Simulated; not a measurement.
**BH4 (doublet): trial inputs and their diagnosis at distance B1–H4 along a hydrogen transfer = 1.110 Å**

2 inputs are run for BH4 (doublet) as typed; the log has to tell whether the result can be used and what must change.

Computed with an electronic-structure code, Gaussian basis. Level: the settings change from run to run.

7 further runs of the same task are left out: 4 that didn't finish, 3 set aside as unsound or not needed.

## Step 1: What is computed

The geometry derives from fragments relaxed apart (PBE0/def2-TZVP) and kept rigid, so it is no stationary point. A hydrogen atom is moved between rigid fragments.

5 atoms, charge 0, spin multiplicity 2.

Atoms are counted from 1 here; the program's logs count them from 0.

Bond lengths: B1–H2 1.193 Å, B1–H3 1.193 Å, B1–H4 1.110 Å. Angles: H2–B1–H3 120.0°, H2–B1–H4 120.0°, H3–B1–H4 120.0°.

## Step 2: Input 1

The input, in.yaml:

```yaml
crystal:
  periodic: [false, false, false]
  atoms:
    - {symbol: B, position_ang: [-0.161589, 0.000000, 0.000000]}
    - {symbol: H, position_ang: [-0.758322, 1.033571, 0.000000]}
    - {symbol: H, position_ang: [-0.758322, -1.033571, 0.000000]}
    - {symbol: H, position_ang: [0.948411, 0.000000, 0.000000]}
    - {symbol: H, position_ang: [2.301411, 0.000000, 0.000000]}
basis:
  gaussian: {orbitals: "6-31G*"}
magnetization: {spin_polarized: false, initial_magnetization: 2}
correlation: {method: fic_nevpt4_sd, electrons: outside_noble_gas, active_space: {window: {electrons: 7, orbitals: 5}}}
```

Launch:

```sh
$ dft run in.yaml --threads 1 --pin off --events-out ev --progress --plain --max-ram 2393MiB
```

Standard output:

```text
Error: a molecule whose nuclei and cores have a total charge of 9 cannot have a net charge of 0 together with 2 unpaired electrons
```

Run time: 0.03 s. Hardware: 1 thread of Arm Neoverse V2, shared host.

**Diagnosis.** The run was refused. The number of unpaired electrons doesn't fit the electron count. Cure: make charge and initial_magnetization agree.

## Step 3: Input 2

The input, in.yaml:

```yaml
crystal:
  periodic: [false, false, false]
  atoms:
    - {symbol: B, position_ang: [-0.161589, 0.000000, 0.000000]}
    - {symbol: H, position_ang: [-0.758322, 1.033571, 0.000000]}
    - {symbol: H, position_ang: [-0.758322, -1.033571, 0.000000]}
    - {symbol: H, position_ang: [0.948411, 0.000000, 0.000000]}
    - {symbol: H, position_ang: [2.301411, 0.000000, 0.000000]}
basis:
  gaussian: {orbitals: cc-pVDZ, fitting: {mean_field: def2-universal-jkfit}}
magnetization: {spin_polarized: true, initial_magnetization: 5}
hamiltonian: {xc: {name: r2SCAN}}
correlation: {method: ccsd, electrons: outside_noble_gas, diis_vectors: 1}
```

Launched as before.

Standard output (excerpt; [...] marks lines left out):

```text
Functional definition: r2SCAN
  name "r2SCAN"
  cite "Furness, Kaplan, Ning, Perdew & Sun, J. Phys. Chem. Lett. 11, 8208 (2020) doi:10.1021/acs.jpclett.0c02405"
  cite "Furness, Kaplan, Ning, Perdew & Sun, J. Phys. Chem. Lett. 11, 9248 (2020) doi:10.1021/acs.jpclett.0c03077"
  parent r2scan
[...]
147 factors; integrals over basis functions are off by at most 4.6e-1 eV
[...]
mean field -721.06790679 eV, -26.4987568170 hartree, gradient 2.4e-6 eV, S^2 8.752831; 6 other end points of the search recorded, 0 dependent functions left out
1 core orbitals not correlated: weight in the atoms' cores, before any rotation towards them, 1.000 or more for the frozen orbitals, at most 0.000 for the correlated occupied ones
reference -715.75209571 eV, -26.3034043633 hartree; 6, 1 occupied and 27, 32 virtual orbitals, 147 factors
second order -2.00522209 eV of doubles, -0.12096013 eV of singles
cycle   1  -2.45109125 eV  change   -3.2e-1 eV  update   4.3e-2
[...]
cycle  16  -2.57643349 eV  change   -2.6e-6 eV  update   6.3e-6
Total energy: -718.32852920 eV, -26.3980865477 hartree
```

Wall time 2.8 s (1 thread of Arm Neoverse V2, shared host).

**Diagnosis.** The run converged, which proves nothing about the input. Far too many unpaired electrons are asked for. Its energy belongs to the state of multiplicity 6, not to the doublet that was meant. Fix: set initial_magnetization to that of the wanted state.

## Step 4: How the runs ended

```
input                   level      ended                                                            cause    time
    1  NEVPT4(SD)(7,5)/6-31G*    refused  the number of unpaired electrons doesn't fit the electron count  0.03 s
    2            CCSD/cc-pVDZ  converged                    far too many unpaired electrons are asked for   2.8 s
```

1 refused, 1 converged. The input that converges on a wrong geometry or spin is the dangerous one: no error points at it, so geometry and ⟨S²⟩ have to be checked.
